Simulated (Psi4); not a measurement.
**U-wB97X/cc-pVTZ run of NCO (nco radical)**

What is the vertical doublet–quartet gap of NCO (nco radical) at U-wB97X/cc-pVTZ? 

Program for the calculation: Psi4 1.11.

**Measured values to compare with.**

NIST CCCBDB quotes, for the gas: dipole moment 0.64 D.

How close the calculation comes is told below.

### Step 1. The structure to begin with

The species is NCO (3 atoms), meant as a doublet with charge 0. SMILES: `[N]=C=O`. Geometry: relaxed at PBE0-D4/def2-TZVP.

Bond lengths: N1–C2 1.222 Å, C2–O3 1.171 Å. Angles: N1–C2–O3 180.0°.

### Step 2. Energy and gradient at U-wB97X/cc-pVTZ

File job.inp:

```
memory 1.6 GB

molecule {
  0 2
  N      0.968200     0.423100     0.579200
  C     -0.013800    -0.006000    -0.008300
  O     -0.954400    -0.417100    -0.571000
  symmetry c1
  no_reorient
  no_com
}

set basis cc-pVTZ
set reference uks
set puream true
set e_convergence 1e-09
set d_convergence 1e-08
set scf_type pk
set dft_radial_points 99
set dft_spherical_points 590
set maxiter 100

gradient("wb97x")
print_variables()
```

Run with:

```console
$ psi4 -i job.inp -o job.out -n 1
```

job.out:

```text
[...]
  Running in c1 symmetry.
[...]
  Nuclear repulsion =   52.268880456139925
[...]
  Multiplicity = 2
[...]
  Nalpha       = 11
  Nbeta        = 10
[...]
    Number of basis functions: 90
[...]
   @UKS iter   1:  -167.94381477324612   -7.33522e-01   4.86949e-03 ADIIS/DIIS
[...]
   @UKS iter  15:  -168.01665821836912   -3.09797e-12   5.73163e-09 DIIS
[...]
   @S^2 Observed:                7.666504801E-01
[...]
    Orbital Energies [Eh]
    ---------------------
    Alpha Occupied:
       1A    -19.311559     2A    -14.472909     3A    -10.419832
       4A     -1.292293     5A     -1.097307     6A     -0.684573
       7A     -0.639626     8A     -0.618605     9A     -0.555633
      10A     -0.475141    11A     -0.438312
    Alpha Virtual:
      12A      0.116425    13A      0.135609    14A      0.151265
      15A      0.316116    16A      0.357117    17A      0.361810
      18A      0.449436    19A      0.529796    20A      0.565877
      21A      0.575317    22A      0.613488    23A      0.670002
      24A      0.670405    25A      0.783384    26A      0.792548
[...]
  @UKS Final Energy:  -168.01665821836912
   => Energetics <=
    Nuclear Repulsion Energy =             52.2688804561399252
    One-Electron Energy =                -331.2842380352571467
    Two-Electron Energy =                 125.8189624472306321
    DFT Exchange-Correlation Energy =     -14.8202630864825320
    Empirical Dispersion Energy =           0.0000000000000000
    VV10 Nonlocal Energy =                  0.0000000000000000
    Total Energy =                       -168.0166582183691162
[...]
 Multipole Moments:
 ------------------------------------------------------------------------------------
     Multipole            Electronic (a.u.)      Nuclear  (a.u.)        Total (a.u.)
 ------------------------------------------------------------------------------------
 L = 1.  Multiply by 2.5417464519 to convert [e a0] to [Debye]
 Dipole X            :          1.5517722           -1.7774764           -0.2257042
 Dipole Y            :          0.6782833           -0.7768664           -0.0985832
 Dipole Z            :          0.9296253           -1.0646717           -0.1350464
 Magnitude           :                                                    0.2808889
[...]
  -Total Gradient:
     Atom            X                  Y                   Z
    ------   -----------------  -----------------  -----------------
       1        0.000610671227     0.000262924219     0.000366719756
       2        0.001372981876     0.000608148231     0.000818535313
       3       -0.001985769597    -0.000871992857    -0.001186522851
[...]
```

Run time: 35 s. Hardware: 1 thread of Intel Xeon Platinum 8259CL at 2.50GHz (Skylake/Cascade Lake), shared host; peak memory 0.82 GiB.

### Step 3. The quartet: the energy at U-wB97X/cc-pVTZ

File cno.in:

```
memory 1.6 GB

molecule m {
  0 4
  N      0.968200     0.423100     0.579200
  C     -0.013800    -0.006000    -0.008300
  O     -0.954400    -0.417100    -0.571000
  symmetry c1
  no_reorient
  no_com
}

set {
  basis                cc-pVTZ
  reference            uks
  puream               true
  e_convergence        1e-09
  d_convergence        1e-08
  scf_type             pk
  dft_radial_points    99
  dft_spherical_points 590
  maxiter              100
}

energy_value, wavefunction = energy("wb97x", return_wfn=True)
oeprop(wavefunction, "LOWDIN_CHARGES", "MAYER_INDICES", "MULLIKEN_CHARGES")
print_variables()
```

Run with:

```console
$ psi4 -n 1 cno.in cno.out
```

cno.out, shortened:

```text
[...]
  Running in c1 symmetry.
[...]
  Nuclear repulsion =   52.268880456139925
[...]
  Multiplicity = 4
[...]
  Nalpha       = 12
  Nbeta        = 9
[...]
    Number of basis functions: 90
[...]
   @UKS iter   1:  -167.72930566143077   -5.19013e-01   3.34732e-03 ADIIS/DIIS
[...]
   @UKS iter  14:  -167.77122326194586   -3.92220e-11   7.47484e-09 DIIS
[...]
   @S^2 Observed:                3.774870483E+00
[...]
  @UKS Final Energy:  -167.77122326194586
   => Energetics <=
    Nuclear Repulsion Energy =             52.2688804561399252
    One-Electron Energy =                -331.1602485689713831
    Two-Electron Energy =                 125.9904368745334438
    DFT Exchange-Correlation Energy =     -14.8702920236478668
    Empirical Dispersion Energy =           0.0000000000000000
    VV10 Nonlocal Energy =                  0.0000000000000000
    Total Energy =                       -167.7712232619458916
[...]
 Multipole Moments:
 ------------------------------------------------------------------------------------
     Multipole            Electronic (a.u.)      Nuclear  (a.u.)        Total (a.u.)
 ------------------------------------------------------------------------------------
 L = 1.  Multiply by 2.5417464519 to convert [e a0] to [Debye]
 Dipole X            :          1.8078251           -1.7774764            0.0303487
 Dipole Y            :          0.7899294           -0.7768664            0.0130630
 Dipole Z            :          1.0828979           -1.0646717            0.0182262
 Magnitude           :                                                    0.0377344
[...]
  Mulliken Charges: (a.u.)
   Center  Symbol    Alpha    Beta     Spin     Total
       1     N     4.30037  2.62468  1.67569  0.07495
       2     C     3.31368  2.72447  0.58921 -0.03814
       3     O     4.38595  3.65085  0.73510 -0.03681
   Total alpha = 12.00000, Total beta =  9.00000, Total charge = -0.00000
  Lowdin Charges: (a.u.)
   Center  Symbol    Alpha    Beta     Spin     Total
       1     N     4.14151  2.59528  1.54623  0.26321
       2     C     3.68190  2.92839  0.75351 -0.61029
       3     O     4.17659  3.47633  0.70026  0.34707
[...]
```

Wall time 20 s (1 thread of Intel Xeon Platinum 8259CL at 2.50GHz (Skylake/Cascade Lake), shared host); peak memory 0.81 GiB.

### Step 4. Outcome

Level: U-wB97X/cc-pVTZ.

```
                                        quantity          value
                           doublet: total energy  -168.01666 Eh
                          doublet: dipole moment         0.71 D
     doublet: HOMO energy (highest over α and β)      -11.44 eV
      doublet: LUMO energy (lowest over α and β)       -3.44 eV
                                   doublet: ⟨S²⟩          0.767
               doublet: largest force on an atom     0.127 eV/Å
                           quartet: total energy  -167.77122 Eh
                          quartet: dipole moment         0.10 D
     quartet: HOMO energy (highest over α and β)       -4.67 eV
      quartet: LUMO energy (lowest over α and β)       -3.43 eV
                                   quartet: ⟨S²⟩          3.775
vertical energy of the quartet above the doublet       6.679 eV
```

**Reading.** At this shape the quartet lies 6.68 eV (154 kcal/mol) above the doublet. The measured dipole moment is 0.64 D (NIST CCCBDB); the computed value is 0.07 D (12 %) too high. Mulliken charges (quartet) run from -0.04 on C2 to +0.07 on N1.
